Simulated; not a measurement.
# BH₄+ (singlet): one geometry, many settings at distance B1–H3 = 1.091 Å

Aim: run BH₄+ (singlet) at one geometry under a spread of methods and options, and see what each costs and gives.

Method: the settings change from run to run; program: unnamed code, Gaussian basis.

21 further runs of the same task are left out: 1 for a mislabelled method, 15 that didn't finish, 5 set aside as unsound or not needed.

## 1. The geometry

The geometry derives from a PBE0/def2-TZVP stationary point (not a proven minimum). One bond is set to the value named and the two fragments are kept rigid.

5 atoms, charge 1, spin multiplicity 1.

Atoms are counted from 1 here; the program's logs count them from 0.

Bond lengths: B1–H2 1.210 Å, B1–H3 1.091 Å, B1–H4 1.210 Å, B1–H5 1.210 Å. Angles: H2–B1–H3 90.0°, H2–B1–H4 90.0°, H2–B1–H5 180.0°, H3–B1–H4 180.0°, H3–B1–H5 90.0°, H4–B1–H5 90.0°.

## 2. NEVPT4(SD)(4,4)/6-31G

Contents of in.yaml:

```yaml
crystal:
  periodic: [false, false, false]
  atoms:
    - {symbol: B, position_ang: [-0.000143, -0.005684, 0.005759]}
    - {symbol: H, position_ang: [-0.015726, 0.855741, 0.855593]}
    - {symbol: H, position_ang: [-0.019366, -0.771952, 0.782126]}
    - {symbol: H, position_ang: [0.021180, 0.844284, -0.855411]}
    - {symbol: H, position_ang: [0.015440, -0.867109, -0.844075]}
basis:
  gaussian: {orbitals: 6-31G}
total_charge: 1
correlation: {method: fic_nevpt4_sd, electrons: all, active_space: {window: {electrons: 4, orbitals: 4}}}
accuracy: high
```

Run with:

```sh
$ dft run in.yaml --threads 1 --pin off --events-out ev --progress --plain --max-ram 2393MiB
```

Output:

```text
Functional definition: HF
  name "HF"
  cite "Fock, Z. Phys. 61, 126 (1930) doi:10.1007/BF01340294"
  parent pbe
  exchange = exact_x
  correlation = 0
402 factors; integrals over basis functions are off by at most 2.4e-9 eV
mean field evaluation 1: about -721.7048 eV, gradient 9.9e0 eV
mean field evaluation 2: about -721.7019 eV, gradient 9.8e0 eV
mean field evaluation 4: about -722.0133 eV, gradient 2.9e-1 eV
mean field evaluation 8: about -722.0137 eV, gradient 1.9e-8 eV
mean field -722.01369496 eV, -26.5335138912 hartree, gradient 2.9e-9 eV, S^2 0.000000; 0 other end points of the search recorded, 0 dependent functions left out
reference -722.01369496 eV, -26.5335138912 hartree; 4, 4 occupied and 13, 13 virtual orbitals, 402 factors
state -722.95628147 eV, -26.5681533066 hartree
state -722.95628147 eV, -26.5681533066 hartree; corrected -724.36140440 eV, -26.6197906219 hartree
Total energy: -724.36140440 eV, -26.6197906219 hartree
```

Run time: 0.54 s. Hardware: 1 thread of Intel Xeon Platinum 8375C at 2.90GHz, shared host.

From the report: 36 determinants; active occupations 1.97, 1.96, 0.05, 0.01.

## 3. CCSD on UHF/cc-pVDZ

in.yaml: that of step 2 with these lines changed.

```diff
@@ -9,5 +9,6 @@
 basis:
-  gaussian: {orbitals: 6-31G}
+  gaussian: {orbitals: cc-pVDZ}
 total_charge: 1
-correlation: {method: fic_nevpt4_sd, electrons: all, active_space: {window: {electrons: 4, orbitals: 4}}}
-accuracy: high
+magnetization: {spin_polarized: true, initial_magnetization: 0}
+correlation: {method: ccsd, electrons: outside_noble_gas}
+output: {forces: true}
```

Launched as before.

Output, cut to the lines that bear on the results:

```text
Functional definition: HF
  name "HF"
  cite "Fock, Z. Phys. 61, 126 (1930) doi:10.1007/BF01340294"
  parent pbe
[...]
303 factors; integrals over basis functions are off by at most 1.4e-3 eV
[...]
mean field -722.36577601 eV, -26.5464526313 hartree, gradient 1.6e-6 eV, S^2 0.000000; 1 other end points of the search recorded, 0 dependent functions left out
1 core orbitals not correlated: weight in the atoms' cores, before any rotation towards them, 1.000 or more for the frozen orbitals, at most 0.000 for the correlated occupied ones
reference -722.36577601 eV, -26.5464526313 hartree; 3, 3 occupied and 30, 30 virtual orbitals, 303 factors
second order -2.87846326 eV of doubles, -0.00000000 eV of singles
cycle   1  -3.38415887 eV  change   -5.1e-1 eV  update   5.0e-2
[...]
cycle   9  -3.57358475 eV  change    2.6e-7 eV  update   1.0e-6
[...]
Total energy: -725.93936076 eV, -26.6777794486 hartree
Atom 0 at    -0.000143    -0.005684     0.005759 Å, force     0.065308     2.603288    -2.637597 eV/Å
Atom 1 at    -0.015726     0.855741     0.855593 Å, force    -0.002768     0.290398     0.171372 eV/Å
Atom 2 at    -0.019366    -0.771952     0.782126 Å, force    -0.072288    -2.881538     2.919515 eV/Å
Atom 3 at     0.021180     0.844284    -0.855411 Å, force     0.004092     0.163116    -0.165266 eV/Å
Atom 4 at     0.015440    -0.867109    -0.844075 Å, force     0.005656    -0.175264    -0.288024 eV/Å
Dipole moment:     0.000572     0.022819    -0.023120 e Å
```

It took 0.91 s on 1 thread of Intel Xeon Platinum 8375C at 2.90GHz, shared host.

From the report: ⟨S²⟩ of the determinant 0.000 (pure singlet: 0.00); correlation -3.5736 eV; T1 0.007; largest double amplitude 0.10.

## 4. CASSCF(4,3)/cc-pVDZ

in.yaml: that of step 3 with these lines changed.

```diff
@@ -11,4 +11,3 @@
 total_charge: 1
-magnetization: {spin_polarized: true, initial_magnetization: 0}
-correlation: {method: ccsd, electrons: outside_noble_gas}
+correlation: {active_space: {window: {electrons: 4, orbitals: 3}}}
 output: {forces: true}
```

Same command.

Output, cut to the lines that bear on the results:

```text
Functional definition: HF
  name "HF"
  cite "Fock, Z. Phys. 61, 126 (1930) doi:10.1007/BF01340294"
  parent pbe
[...]
303 factors; integrals over basis functions are off by at most 1.4e-3 eV
[...]
mean field -722.36577601 eV, -26.5464526313 hartree, gradient 1.6e-6 eV, S^2 0.000000; 0 other end points of the search recorded, 0 dependent functions left out
reference -722.36577601 eV, -26.5464526313 hartree; 4, 4 occupied and 30, 30 virtual orbitals, 303 factors
state -723.07789459 eV, -26.5726225063 hartree
[...]
Total energy: -723.07789459 eV, -26.5726225063 hartree
Atom 0 at    -0.000143    -0.005684     0.005759 Å, force     0.064540     2.572681    -2.606588 eV/Å
Atom 1 at    -0.015726     0.855741     0.855593 Å, force    -0.000676     0.219919     0.064017 eV/Å
Atom 2 at    -0.019366    -0.771952     0.782126 Å, force    -0.068074    -2.713547     2.749310 eV/Å
Atom 3 at     0.021180     0.844284    -0.855411 Å, force    -0.000303    -0.012098     0.012257 eV/Å
Atom 4 at     0.015440    -0.867109    -0.844075 Å, force     0.004513    -0.066955    -0.218997 eV/Å
Dipole moment:     0.000620     0.024696    -0.025021 e Å
```

Run time: 0.21 s. Hardware: 1 thread of Intel Xeon Platinum 8375C at 2.90GHz, shared host.

From the report: 9 determinants; active occupations 1.98, 1.96, 0.06.

## 5. CASSCF(6,4)/cc-pVDZ

in.yaml: that of step 4 with these lines changed.

```diff
@@ -11,3 +11,4 @@
 total_charge: 1
-correlation: {active_space: {window: {electrons: 4, orbitals: 3}}}
+correlation: {active_space: {window: {electrons: 6, orbitals: 4}}}
+scf: {lower_state_search: off}
 output: {forces: true}
```

The command is unchanged.

Output, cut to the lines that bear on the results:

```text
Functional definition: HF
  name "HF"
  cite "Fock, Z. Phys. 61, 126 (1930) doi:10.1007/BF01340294"
  parent pbe
[...]
303 factors; integrals over basis functions are off by at most 1.4e-3 eV
[...]
mean field -722.36577601 eV, -26.5464526313 hartree, gradient 1.6e-6 eV, S^2 0.000000; 0 other end points of the search recorded, 0 dependent functions left out
reference -722.36577601 eV, -26.5464526313 hartree; 4, 4 occupied and 30, 30 virtual orbitals, 303 factors
state -723.11446694 eV, -26.5739665156 hartree
[...]
Total energy: -723.11446694 eV, -26.5739665156 hartree
Atom 0 at    -0.000143    -0.005684     0.005759 Å, force     0.064954     2.589191    -2.623315 eV/Å
Atom 1 at    -0.015726     0.855741     0.855593 Å, force    -0.000388     0.191963     0.046539 eV/Å
Atom 2 at    -0.019366    -0.771952     0.782126 Å, force    -0.068099    -2.714552     2.750328 eV/Å
Atom 3 at     0.021180     0.844284    -0.855411 Å, force    -0.000439    -0.017500     0.017730 eV/Å
Atom 4 at     0.015440    -0.867109    -0.844075 Å, force     0.003972    -0.049103    -0.191283 eV/Å
Dipole moment:     0.000601     0.023971    -0.024287 e Å
Checks for a lower state left out: stability, starts, cluster_reference, orbital_swaps, neighbouring_geometries, increment
```

It took 0.18 s on 1 thread of Intel Xeon Platinum 8375C at 2.90GHz, shared host.

From the report: 16 determinants; active occupations 2.00, 1.98, 1.97, 0.06.

## 6. CISD/aug-cc-pVDZ

in.yaml: that of step 5 with these lines changed.

```diff
@@ -9,6 +9,5 @@
 basis:
-  gaussian: {orbitals: cc-pVDZ}
+  gaussian: {orbitals: aug-cc-pVDZ, point_charges: [{charge: -1.00, position_ang: [2.902, 0.053, 0.026]}]}
 total_charge: 1
-correlation: {active_space: {window: {electrons: 6, orbitals: 4}}}
-scf: {lower_state_search: off}
+correlation: {active_space: {ras: {orbitals: [3, 0, 55], electrons: 6, max_holes: 2, max_particles: 2}, fixed_orbitals: true}}
 output: {forces: true}
```

The command is unchanged.

Output, cut to the lines that bear on the results:

```text
Functional definition: HF
  name "HF"
  cite "Fock, Z. Phys. 61, 126 (1930) doi:10.1007/BF01340294"
  parent pbe
[...]
562 factors; integrals over basis functions are off by at most 7.1e-4 eV
[...]
mean field -727.31523020 eV, -26.7283417179 hartree, gradient 1.8e-6 eV, S^2 0.000000; 0 other end points of the search recorded, 0 dependent functions left out
reference -727.31523020 eV, -26.7283417179 hartree; 4, 4 occupied and 55, 55 virtual orbitals, 562 factors
state -730.87420791 eV, -26.8591317363 hartree
[...]
Total energy: -730.87420791 eV, -26.8591317363 hartree
Atom 0 at    -0.000143    -0.005684     0.005759 Å, force     1.739097     2.547396    -2.552806 eV/Å
Atom 1 at    -0.015726     0.855741     0.855593 Å, force     0.039211     0.161558     0.021850 eV/Å
Atom 2 at    -0.019366    -0.771952     0.782126 Å, force    -0.087200    -2.701617     2.742840 eV/Å
Atom 3 at     0.021180     0.844284    -0.855411 Å, force     0.020142     0.037247    -0.031635 eV/Å
Atom 4 at     0.015440    -0.867109    -0.844075 Å, force     0.040284    -0.020581    -0.157780 eV/Å
Dipole moment:     0.147243     0.024532    -0.019920 e Å
```

Wall time 5.5 s (1 thread of Intel Xeon Platinum 8375C at 2.90GHz, shared host); peak memory 0.55 GiB.

From the report: 36,466 determinants.

## 7. The runs in one table

Where basis and cores are those of an earlier FCI/cc-pVDZ run (-726.0285 eV), and the state is the same kind, the miss against it is given.

| level | correlated | functions | energy (eV) | from FCI (meV) | time |
| --- | --- | --- | --- | --- | --- |
| NEVPT4(SD)(4,4)/6-31G | all | 17 | -724.3614 |  | 0.54 s |
| CCSD on UHF/cc-pVDZ | outside noble gas | 34 | -725.9394 | 89.2 | 0.91 s |
| CASSCF(4,3)/cc-pVDZ |  | 34 | -723.0779 | 2950.6 | 0.21 s |
| CASSCF(6,4)/cc-pVDZ |  | 34 | -723.1145 | 2914.1 | 0.18 s |
| CISD/aug-cc-pVDZ (beside a point charge) | outside noble gas | 59 | -730.8742 |  | 5.5 s |

## 8. Results

| quantity | value |
| --- | --- |
| runs | 5 |
| quickest | CASSCF(6,4)/cc-pVDZ, 0.18 s |
| slowest | CISD/aug-cc-pVDZ (beside a point charge), 5.5 s |

**Reading.** Total energies in different bases, with other cores or another treatment of relativity can't be set against each other. CISD/aug-cc-pVDZ (beside a point charge) took 31 times as long as CASSCF(6,4)/cc-pVDZ; the jobs differ in more than the method. Hartree-Fock, CASSCF and CASCI lack dynamic correlation by design.
